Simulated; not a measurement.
For antiferromagnetic bcc Cr, PBE-D4 (PAW) gives:

| Quantity | Value |
|---|---|
| lattice parameter a | 2.835 Å |
| magnetic moment | 0.70 μB |

Q: What does HSE06 (plane waves, PAW) give for the same quantities?

A: 
- lattice constant a: 3.056 Å (rises by 7.8 %)
- magnetic moment: 3.22 μB (goes up by 2.52 μB)

For comparison: lattice constant a 2.877 Å (measured, corrected for temperature and zero-point phonon effects; as tabulated in Levämäki et al. (2014), arXiv:1402.3671).

Changes are worked out from the printed values.

Unless a cell is named, each level is at its own relaxed cell (PBE-D4 11.39, HSE06 14.27 Å³/atom).

Spin-polarised runs: PBE-D4 (opposed moments), HSE06 (opposed moments).

Caveats: the HSE06 values belong to a high-moment state of bcc Cr, whose cell is over a tenth larger in volume than the measured one, and no low-moment HSE06 state at a smaller cell is shown for comparison; the commensurate order stands in for chromium's spin-density wave (PBE-D4, HSE06). The program's density-functional and Hartree–Fock values are scalar-relativistic unless marked +SOC, with PAW data made under PBE.
